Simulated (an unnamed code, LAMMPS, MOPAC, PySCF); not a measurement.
**Lattice parameter a of cubic BN: levels of theory against measurement**

Reference value: 3.593 Å (measured, corrected for zero-point motion; as tabulated in Goldzak et al. (2022), arXiv:2208.04865).

| level (code) | value (Å) | error (%) |
|---|---|---|
| Tersoff BNC.tersoff (LAMMPS) | 3.494 | -2.76 |
| PM3 semi-empirical Hartree-Fock (MOPAC) | 3.796 | +5.65 |
| PBE (PySCF) | 3.627 ± 0.02 | +0.95 |
| PBE0 (PySCF) | 3.601 ± 0.02 | +0.22 |
| Hartree–Fock (unnamed code) | 3.598 ± 9e-5 | +0.14 |
| MP2 (PySCF) | 3.596 ± 0.02 | +0.08 |
| CCSD(T) (PySCF) | 3.603 ± 0.02 | +0.28 |

Leaving aside Tersoff BNC.tersoff (doubt noted below): MP2 (+0.08 %), Hartree–Fock (+0.14 %), PBE0 (+0.22 %) and CCSD(T) (+0.28 %) lie closest to the reference, but can't be ranked among themselves: the bars of ± 0.02 Å on the PySCF values are larger than the gaps between these levels. Of the levels compared, PM3 semi-empirical Hartree-Fock (MOPAC) (+5.65 %) misses by most. Within 2 %: PBE, PBE0, Hartree–Fock, MP2, CCSD(T).

A ± on a computed value is a rough bar: the spread of its extrapolation, a floor set from checks against published values, or a statistical error. Tersoff BNC.tersoff: the potential was made for sheet-like (hexagonal) BN and its mixtures with graphene, so fourfold-bonded cubic BN lies outside its domain. PM3 semi-empirical Hartree-Fock (MOPAC): the method was fitted mainly to molecules. PM3 semi-empirical Hartree-Fock (MOPAC): the run uses a supercell at the zone centre in place of a k mesh.

Empirical potentials (Tersoff BNC.tersoff) are fitted to chosen data: where that held the value shown, agreement is built in, and what lay outside the fit can be far off.

Differences are worked out from the printed values.

The unnamed code is an electronic-structure program.
